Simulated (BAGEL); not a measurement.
**C5H9N (pivalonitrile): B3LYP/6-31G(d) (density fitting with cc-pvqz-jkfit, spherical functions)**

What is the energy change on altering one bond length of C5H9N (pivalonitrile) at B3LYP/6-31G* (density fitting with cc-pvqz-jkfit, spherical functions)? 

Program for the calculation: BAGEL 1.2.2.

2 further runs of the same task are left out: 1 that didn't finish, 1 set aside as unsound or not needed.

**Measured values to compare with.**

NIST CCCBDB quotes, for the gas: dipole moment 3.95 D.

The runs below are set against these values where they give the same quantity.

## 1. The structure to begin with

C5H9N: 15 atoms, total charge 0, spin state singlet. As SMILES, `CC(C)(C)C#N`. The shape is that of a PBE0-D4/def2-TZVP optimisation.

Bond lengths: C1–C2 1.531 Å, C2–C3 1.531 Å, C2–C4 1.531 Å, C2–C5 1.466 Å, C5–N6 1.150 Å, C1–H7 1.093 Å, C1–H8 1.091 Å, C1–H9 1.091 Å, C3–H10 1.091 Å, C3–H11 1.093 Å, C3–H12 1.091 Å, C4–H13 1.091 Å, C4–H14 1.093 Å, C4–H15 1.091 Å. Some angles: C1–C2–C3 110.4°, C1–C2–C4 110.4°, C1–C2–C5 108.6°, C3–C2–C4 110.4°, C3–C2–C5 108.6°, C4–C2–C5 108.6°, C2–C5–N6 180.0°, C2–C1–H7 109.3°, C2–C1–H8 111.1°, C2–C1–H9 111.1°.

## 2. A single-point energy at B3LYP/6-31G(d) (density fitting with cc-pvqz-jkfit, spherical functions)

Contents of calc.json:

```json
{ "bagel" : [

{
  "title" : "molecule",
  "basis" : "6-31gs.json",
  "df_basis" : "cc-pvqz-jkfit",
  "angstrom" : "true",
  "geometry" : [
    { "atom" : "C", "xyz" : [   -0.570320,   -0.557460,    1.247450 ] },
    { "atom" : "C", "xyz" : [   -0.057950,    0.186120,    0.011010 ] },
    { "atom" : "C", "xyz" : [    1.472110,    0.153660,   -0.034410 ] },
    { "atom" : "C", "xyz" : [   -0.641880,   -0.431590,   -1.262420 ] },
    { "atom" : "C", "xyz" : [   -0.492870,    1.583980,    0.093630 ] },
    { "atom" : "N", "xyz" : [   -0.833980,    2.680430,    0.158520 ] },
    { "atom" : "H", "xyz" : [   -0.252250,   -1.601440,    1.197460 ] },
    { "atom" : "H", "xyz" : [   -1.659980,   -0.529960,    1.298830 ] },
    { "atom" : "H", "xyz" : [   -0.171850,   -0.117930,    2.163310 ] },
    { "atom" : "H", "xyz" : [    1.850770,    0.692510,   -0.904480 ] },
    { "atom" : "H", "xyz" : [    1.808650,   -0.883880,   -0.096200 ] },
    { "atom" : "H", "xyz" : [    1.901360,    0.603760,    0.862200 ] },
    { "atom" : "H", "xyz" : [   -0.295270,    0.098740,   -2.150890 ] },
    { "atom" : "H", "xyz" : [   -0.323950,   -1.474260,   -1.335440 ] },
    { "atom" : "H", "xyz" : [   -1.732620,   -0.402690,   -1.248560 ] }
  ]
},
{
  "title" : "ks",
  "xc_func" : "b3lyp"
},
{
  "title" : "print",
  "file" : "orbitals.molden",
  "orbitals" : "true"
}

]}
```

The basis set 6-31G* is read from a file made from the Basis Set Exchange's data (not shown).

Launch:

```sh
$ BAGEL_NUM_THREADS=1 BAGEL calc.json > calc.out
```

The log of the run:

```text
* using 1 threads per process

  ===============================================================
  ===============================================================

  *** Geometry ***

  { "atom" : "C", "xyz" : [     -1.077749,     -1.053447,      2.357339 ] },
  { "atom" : "C", "xyz" : [     -0.109510,      0.351716,      0.020806 ] },
  { "atom" : "C", "xyz" : [      2.781885,      0.290375,     -0.065025 ] },
  { "atom" : "C", "xyz" : [     -1.212977,     -0.815587,     -2.385628 ] },
  { "atom" : "C", "xyz" : [     -0.931389,      2.993288,      0.176935 ] },
  { "atom" : "N", "xyz" : [     -1.575994,      5.065279,      0.299559 ] },
  { "atom" : "H", "xyz" : [     -0.476683,     -3.026283,      2.262871 ] },
  { "atom" : "H", "xyz" : [     -3.136908,     -1.001479,      2.454433 ] },
  { "atom" : "H", "xyz" : [     -0.324749,     -0.222855,      4.088063 ] },
  { "atom" : "H", "xyz" : [      3.497448,      1.308654,     -1.709219 ] },
  { "atom" : "H", "xyz" : [      3.417853,     -1.670291,     -0.181792 ] },
  { "atom" : "H", "xyz" : [      3.593050,      1.140941,      1.629322 ] },
  { "atom" : "H", "xyz" : [     -0.557979,      0.186592,     -4.064593 ] },
  { "atom" : "H", "xyz" : [     -0.612177,     -2.785948,     -2.523616 ] },
  { "atom" : "H", "xyz" : [     -3.274177,     -0.760974,     -2.359436 ] },

  Number of auxiliary basis functions:     1095

  Since a DF basis is specified, we compute 2- and 3-index integrals:
    o Being stored without compression. Storage requirement is 0.091 GB

  Number of basis functions:      102
  Number of electrons      :       46

    * METHOD: MOLECULE                             5.36

  *** Kohn-Sham DFT ***

    * Removing 33263 points whose weight is below 1.00e-10
    * Grid points: 190327

  === Nuclear Repulsion ===
   228.2176710565

       - DIIS with orbital gradients will be used.

  === KS iteration (b3lyp / 6-31gs.json) ===
      0       -193.52015218          0.19972668           3.34
      1       -219.22148257          0.11633096           2.97
      2       -194.78082553          0.24930057           2.72
      3       -232.74180201          0.14873203           3.14
      4       -242.77066327          0.11421889           2.67
      5       -241.47705096          0.10925692           2.54
      6       -247.88558621          0.06723313           3.14
      7       -249.80664966          0.03186973           3.26
      8       -250.64312183          0.00757916           2.94
      9       -250.69066715          0.00074358           3.23
     10       -250.69100322          0.00031511           3.11
     11       -250.69104618          0.00017940           3.26
     12       -250.69105331          0.00014032           2.52
     13       -250.69106474          0.00000809           2.29
     14       -250.69106477          0.00000467           2.89
     15       -250.69106478          0.00000044           2.90
     16       -250.69106478          0.00000016           2.24
     17       -250.69106478          0.00000007           2.68
     18       -250.69106478          0.00000005           2.98
     19       -250.69106478          0.00000001           2.89
    * SCF iteration converged.

    * Permanent dipole moment:
           (   -0.456356,     1.466749,     0.086765) a.u.

    * METHOD: KS                                  62.37

    * METHOD: PRINT                                0.11

  ===============================================================
```

Run time: 69 s. Hardware: 1 thread of AMD EPYC, shared host; peak memory 0.89 GiB.

## 3. The distorted shape

Contents of input.json:

```json
{ "bagel" : [

{
  "title" : "molecule",
  "basis" : "6-31gs.json",
  "df_basis" : "cc-pvqz-jkfit",
  "angstrom" : "true",
  "geometry" : [
    { "atom" : "C", "xyz" : [    0.738604,   -0.592141,    1.230818 ] },
    { "atom" : "C", "xyz" : [    1.250974,    0.151439,   -0.005622 ] },
    { "atom" : "C", "xyz" : [    2.781034,    0.118979,   -0.051042 ] },
    { "atom" : "C", "xyz" : [    0.667044,   -0.466271,   -1.279052 ] },
    { "atom" : "C", "xyz" : [    0.816054,    1.549299,    0.076998 ] },
    { "atom" : "N", "xyz" : [    0.474944,    2.645749,    0.141888 ] },
    { "atom" : "H", "xyz" : [    1.056674,   -1.636121,    1.180828 ] },
    { "atom" : "H", "xyz" : [   -0.351056,   -0.564641,    1.282198 ] },
    { "atom" : "H", "xyz" : [    1.137074,   -0.152611,    2.146678 ] },
    { "atom" : "H", "xyz" : [    3.159694,    0.657829,   -0.921112 ] },
    { "atom" : "H", "xyz" : [    3.117574,   -0.918561,   -0.112832 ] },
    { "atom" : "H", "xyz" : [    3.210284,    0.569079,    0.845568 ] },
    { "atom" : "H", "xyz" : [    1.013654,    0.064059,   -2.167522 ] },
    { "atom" : "H", "xyz" : [    0.984974,   -1.508941,   -1.352072 ] },
    { "atom" : "H", "xyz" : [   -1.732620,   -0.402690,   -1.248560 ] }
  ]
},
{ "title" : "ks", "xc_func" : "b3lyp" },
{ "title" : "print", "file" : "orbitals.molden", "orbitals" : "true" }

]}
```

The basis set 6-31G* is read from a file made from the Basis Set Exchange's data (not shown).

Launch:

```sh
$ BAGEL_NUM_THREADS=1 BAGEL input.json > input.out
```

The log of the run:

```text
* using 1 threads per process

  ===============================================================
  ===============================================================

  *** Geometry ***

  { "atom" : "C", "xyz" : [      1.395759,     -1.118984,      2.325909 ] },
  { "atom" : "C", "xyz" : [      2.363998,      0.286178,     -0.010624 ] },
  { "atom" : "C", "xyz" : [      5.255393,      0.224838,     -0.096455 ] },
  { "atom" : "C", "xyz" : [      1.260530,     -0.881124,     -2.417058 ] },
  { "atom" : "C", "xyz" : [      1.542119,      2.927751,      0.145505 ] },
  { "atom" : "N", "xyz" : [      0.897514,      4.999741,      0.268129 ] },
  { "atom" : "H", "xyz" : [      1.996824,     -3.091821,      2.231442 ] },
  { "atom" : "H", "xyz" : [     -0.663400,     -1.067017,      2.423003 ] },
  { "atom" : "H", "xyz" : [      2.148758,     -0.288393,      4.056633 ] },
  { "atom" : "H", "xyz" : [      5.970956,      1.243117,     -1.740649 ] },
  { "atom" : "H", "xyz" : [      5.891361,     -1.735829,     -0.213222 ] },
  { "atom" : "H", "xyz" : [      6.066558,      1.075403,      1.597892 ] },
  { "atom" : "H", "xyz" : [      1.915528,      0.121054,     -4.096023 ] },
  { "atom" : "H", "xyz" : [      1.861331,     -2.851485,     -2.555046 ] },
  { "atom" : "H", "xyz" : [     -3.274177,     -0.760974,     -2.359436 ] },

  Number of auxiliary basis functions:     1095

  Since a DF basis is specified, we compute 2- and 3-index integrals:
    o Being stored without compression. Storage requirement is 0.091 GB

  Number of basis functions:      102
  Number of electrons      :       46

    * METHOD: MOLECULE                             5.19

  *** Kohn-Sham DFT ***

    * Removing 32083 points whose weight is below 1.00e-10
    * Grid points: 191507

  === Nuclear Repulsion ===
   224.8463412577

       - DIIS with orbital gradients will be used.

  === KS iteration (b3lyp / 6-31gs.json) ===
      0       -194.63915349          0.18577604           3.07
      1       -208.73776879          0.10707368           3.21
      2       -174.71046308          0.20095392           2.31
      3       -227.18661048          0.13193121           2.14
      4       -235.47306595          0.11933178           2.59
      5       -241.56475737          0.09487924           3.09
      6       -244.19555802          0.08767936           3.19
      7       -208.89269042          0.12680724           3.28
      8       -241.06792877          0.08357676           2.17
      9       -250.02972076          0.02410703           2.83
     10       -250.02383651          0.02219264           2.87
     11       -250.44478954          0.00873010           2.52
     12       -250.48562052          0.00564198           2.54
     13       -250.50993433          0.00233471           2.57
     14       -250.51051198          0.00179972           2.49
     15       -250.51339894          0.00058985           2.48
     16       -250.51363750          0.00007687           2.55
     17       -250.51363842          0.00006386           2.42
     18       -250.51364203          0.00001140           3.24
     19       -250.51364208          0.00000712           2.53
     20       -250.51364211          0.00000202           2.23
     21       -250.51364210          0.00000379           2.69
     22       -250.51364211          0.00000039           2.94
     23       -250.51364211          0.00000008           2.98
     24       -250.51364211          0.00000005           2.80
     25       -250.51364211          0.00000001           3.17
     26       -250.51364211          0.00000002           3.16
     27       -250.51364211          0.00000000           3.07
    * SCF iteration converged.

    * Permanent dipole moment:
           (   -1.098239,     1.402456,    -0.023447) a.u.

    * METHOD: KS                                  81.32

    * METHOD: PRINT                                0.08

  ===============================================================
```

Wall time 87 s (1 thread of AMD EPYC, shared host); peak memory 0.89 GiB.

## 4. Outcome

At B3LYP/6-31G* (density fitting with cc-pvqz-jkfit, spherical functions):

| quantity | value |
| --- | --- |
| first shape: total energy | -250.69106 Eh |
| first shape: dipole moment | 3.91 D |
| first shape: HOMO energy | -8.63 eV |
| first shape: LUMO energy | 1.28 eV |
| first shape: HOMO–LUMO gap | 9.91 eV |
| distorted shape: total energy | -250.51364 Eh |
| distorted shape: dipole moment | 4.53 D |
| distorted shape: HOMO energy | -7.11 eV |
| distorted shape: LUMO energy | -3.29 eV |
| distorted shape: HOMO–LUMO gap | 3.82 eV |
| energy change with the C4–H15 bond stretched from 1.091 to 2.401 Å | 4.828 eV |

In words: One bond (distorted shape) is far stretched, which a spin-restricted single reference describes badly; a broken-symmetry solution may lie lower. With the C4–H15 bond stretched from 1.091 to 2.401 Å the energy rises by 4.83 eV (466 kJ/mol). The first shape isn't relaxed at this level, so the change isn't measured from a minimum. A restricted reference can't describe the breaking bond well at this length. Experiment gives 3.95 D for the dipole moment (NIST CCCBDB), so the computed value is 0.04 D (1.0 %) too low.
